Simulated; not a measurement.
Molecule: C₂H₅, charge 0, multiplicity 2. SMILES: [CH2]C
Structure (B3LYP-D3(BJ)/def2-TZVP minimum search):
```
C
H 1 1.0926
H 1 1.0926 2 108.27
H 1 1.1011 2 106.35 3 113.94
C 1 1.4831 2 111.85 4 122.36
H 5 1.0812 1 120.96 2 154.81
H 5 1.0812 6 117.62 1 -172.29
```
Charge 0, spin multiplicity 2.

B3LYP/STO-3G beside other levels, property by property. Set-up: open shells spin-unrestricted; atomisation electronic, to ground-state atoms; dispersion terms only where a functional's name holds one; spin-orbit terms left out; frozen cores in correlated levels; 6-31G* and kin with 6d, 5d where marked; each state is the SCF solution reached for its charge and spin; non-relativistic. CBS(X,Y): correlation extrapolated as X^-3; Hartree-Fock from the larger set. The bracket is a focal-point correction in the basis named. Ab initio and DFT rows: single points at B3LYP-D3(BJ) geometries, with unscaled harmonic terms from B3LYP/6-31G* at its own minima, enthalpies of formation by atomisation with measured atoms.

Measured values: G2/97 table in ASE (Curtiss et al.); they hold spin-orbit and core effects, anharmonicity. Coupled cluster is a level with limits of its own, used here on species with T1 under 0.025 (0.045 for open shells) and stable references: RI-MP2/CBS(aug-cc-pVTZ,aug-cc-pVQZ)+[CCSD(T)-MP2]/aug-cc-pVTZ.

```json
[
 {"property": "atomisation energy (kcal/mol)", "B3LYP/STO-3G": "725.5", "PBE/6-31G*": "613.4", "B3LYP/6-31G*": "604.8", "wB97M-V/def2-TZVPD": "603.6", "to compare with": "603.2 coupled cluster"},
 {"property": "vertical ionisation energy to the singlet (eV)", "B3LYP/STO-3G": "7.53", "PBE/6-31G*": "8.33", "B3LYP/6-31G*": "8.39", "wB97M-V/def2-TZVPD": "8.41", "to compare with": "8.57 coupled cluster"},
 {"property": "enthalpy of formation at 298 K (kcal/mol)", "B3LYP/STO-3G": "-92.4", "PBE/6-31G*": "19.7", "B3LYP/6-31G*": "28.2", "wB97M-V/def2-TZVPD": "29.4", "to compare with": "28.9 measured"}
]
```

As the rows show:
- atomisation energy: B3LYP/STO-3G lies 122.3 kcal/mol above coupled cluster.
- vertical ionisation energy to the singlet: B3LYP/STO-3G lies 1.04 eV below coupled cluster.
- enthalpy of formation at 298 K: B3LYP/STO-3G lies 121.3 kcal/mol below the measured value.

The properties are those with a value to compare with, at most eight drawn at random. No case is left out for the size of its miss. Left out are saddle points of the reference geometry, anions that the best level run finds unbound, excited spin states, species near biochemistry, cases with under five habitual levels, runs that failed or whose electronic state is in doubt, and table entries that another table contradicts.
